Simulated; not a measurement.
We consider chalcopyrite AgAlS₂, described by revPBE (PAW).

Settings: plane-wave cutoff 520 eV, 8×8×8 k mesh, Fermi–Dirac smearing 0.01 eV, no spin polarisation, scalar-relativistic PAW data made under PBE.

The cell is scaled about its equilibrium volume:

Shape and atoms are relaxed at each volume.

| V (Å³/atom) | P (GPa) | direct gap at Γ (eV) | c (Å) | a (Å) |
|---|---|---|---|---|
| 21.379 | 2.58 | 2.039 | 10.392 | 5.737 |
| 21.824 | 1.22 | 1.979 | 10.479 | 5.773 |
| 22.270 | 0.01 | 1.922 | 10.565 | 5.807 |
| 22.715 | -1.06 | 1.869 | 10.638 | 5.845 |
| 23.161 | -2.02 | 1.820 | 10.712 | 5.882 |

A straight line through the gaps at Γ against ln V gives a volume deformation potential dE_g(Γ)/d ln V of -2.7 eV: the gap at Γ widens under compression.

Measured, for comparison: band gap 3.6 eV (temperature not stated, not corrected to a static lattice, direct or pseudo-direct at Γ; as tabulated in Ghosh et al. (2024), arXiv:2401.16805).

Note: the volume lies 7 % above that of the published cell; the bulk modulus comes from volumes at which shape and atoms were relaxed.

Spin–orbit coupling is not included.

The program is an electronic-structure code.
